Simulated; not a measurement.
System: zinc-blende AgI (metastable phase). Method: r²SCAN0 (plane waves, PAW).

Run with plane-wave cutoff 520 eV, 8×8×8 k mesh, Fermi–Dirac smearing 0.01 eV, no spin polarisation, scalar-relativistic PAW data made under PBE.

Energies at three volumes about the minimum:

```json
[
 {"V (Å³/atom)": "34.826", "E − E_lowest (meV/atom)": "1.89"},
 {"V (Å³/atom)": "35.432", "E − E_lowest (meV/atom)": "0.00"},
 {"V (Å³/atom)": "36.612", "E − E_lowest (meV/atom)": "1.62"}
]
```

Question: Fit a parabola by hand: where is the minimum, what lattice constant follows, and what is the bulk modulus?

Answer: Slopes: (0.00 − 1.89)/(35.432 − 34.826) = -3.119 and (1.62 − 0.00)/(36.612 − 35.432) = 1.373 meV/Å³. Curvature E″ = 2 × (1.373 − (-3.119))/(36.612 − 34.826) = 5.030 meV/Å⁶. From the middle of the first interval, the slope vanishes at V0 = 35.1290 − (-3.119)/5.030 = 35.749 Å³/atom. B = V0 E″ = 35.749 × 5.030 meV/Å³ × 0.1602 GPa per meV/Å³ = 28.8 GPa. With 8 atoms in the cube, a = (8 × 35.749)^(1/3) = 6.588 Å. The full Birch–Murnaghan fit to all volumes gives V0 = 35.725 Å³/atom and B0 = 28.1 GPa.

Measured, for comparison: lattice constant a 6.499 Å (temperature not stated, no zero-point or thermal correction; as tabulated in Jana et al. (2018), arXiv:1803.03840).
